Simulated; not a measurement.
## Property card for Pb

Pb:
```xyz
1
Lattice="0.0000 2.4856 2.4856 2.4856 0.0000 2.4856 2.4856 2.4856 0.0000" Properties=species:S:1:pos:R:3 pbc="T T T"
Pb     0.0000     0.0000     0.0000
```

Space group Fm-3m (No. 225), fcc (Cu type); conventional cell a = b = c = 4.971 Å, α = β = γ = 90.00°.

Method: DFT-r²SCAN+D4 with PAW potentials. Structure relaxed to zero pressure with the same functional. Other levels are named where they apply.

Cell and energy:

```json
{
  "volume_per_atom": "30.71 Å³",
  "density": "11.20 g/cm³"
}
```

Electronic structure:

```json
{
 "electronic_character": "metallic (no gap)",
 "Density of states at the Fermi level": "0.49 states/eV per atom (mean over ±0.08 eV)"
}
```

Mechanics:

```json
{
 "Bulk modulus (Birch–Murnaghan fit)": "45.9 GPa",
 "Pressure derivative B′": "5.2",
 "Elastic constants (relaxed ions, GPa)": "C11 = 52.6, C12 = 42.7, C44 = 17.1",
 "mechanical_stability": "stable (all eigenvalues of C positive)",
 "hill_bulk_and_shear_moduli": "46.0 and 10.4 GPa",
 "Young's modulus": "29.0 GPa",
 "Poisson's ratio": "0.39",
 "debye_temperature_from_the_elastic_constants": "104 K"
}
```

Measured values beside these (the calculation is for a static lattice, so differences also hold thermal and zero-point effects unless the basis says static lattice):

```tsv
quantity	measured	r²SCAN+D4	basis and source
a (Å)	4.902	4.971	static lattice; 0 K; as given in Gábor I. Csonka, John P. Perdew, Adrienn Ruzsinszky et al., Physical Review B (2009), arXiv:0903.4037
B₀ (GPa)	47.0	45.9	static lattice; 0 K; corrected for temperature and zero-point phonon effects; as given in H. Levämäki, M. P. J. Punkkinen, K. Kokko et al., Physical Review B (2014), arXiv:1402.3671
C11 (GPa)	50.0	52.6	temperature not stated; as given in Tobias Brink, Lena Langenohl, Hanna Bishara et al., Physical review. B. (2023), arXiv:2211.14170
C12 (GPa)	42.0	42.7	temperature not stated; as given in Tobias Brink, Lena Langenohl, Hanna Bishara et al., Physical review. B. (2023), arXiv:2211.14170
C44 (GPa)	15.0	17.1	temperature not stated; as given in Tobias Brink, Lena Langenohl, Hanna Bishara et al., Physical review. B. (2023), arXiv:2211.14170
```

The cell was relaxed with r²SCAN+D4 under the symmetry of its start. The pairwise dispersion correction was not fitted to metals. As this level gives no gap, shear constants depend on the k-mesh and smearing (Fermi–Dirac, 0.1 eV here). Scalar-relativistic: spin–orbit coupling is off unless named, which matters more the heavier the elements.

Potentials: the later of the program's two PAW sets.
